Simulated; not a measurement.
CdSe (wurtzite, P6_3mc), r²SCAN in a plane-wave PAW code, all energies at zero smearing, with the estimated change up to a 700 eV cutoff added, with one set of potentials and settings (totals compare only within such a set). Cell of 4 atoms (2 Cd, 2 Se): -27495.836 eV.

```json
[
 {"element": "Cd", "reference phase": "P6_3/mmc, 2 atoms in the cell", "E (eV/atom)": "-8268.2565"},
 {"element": "Se", "reference phase": "P3_121, 3 atoms in the cell", "E (eV/atom)": "-5478.1406"}
]
```

Formation energy per atom, worked out: (-27495.836 − 2×(-8268.2565) − 2×(-5478.1406))/4 = -0.761 eV/atom (-73 kJ per mol of atoms), at 0 K, without zero-point energy or fitted corrections.

Measured, for comparison: ΔH_f (eV/atom) -0.75 [room temperature; 298 K; as given in Yubo Zhang, Daniil A. Kitchaev, Julia Yang et al., npj Computational Materials (2018), doi:10.1038/s41524-018-0065-z] against -0.76. The calculation is for a static lattice.

The r²SCAN relaxation kept the symmetry of its start. The references are the lowest solids computed at this level, not always the standard phases.

Potentials: the earlier of the program's two PAW sets. The files were generated under PBE; for other functionals the program regenerates the frozen cores, and for LDA and PBEsol the local potential too.
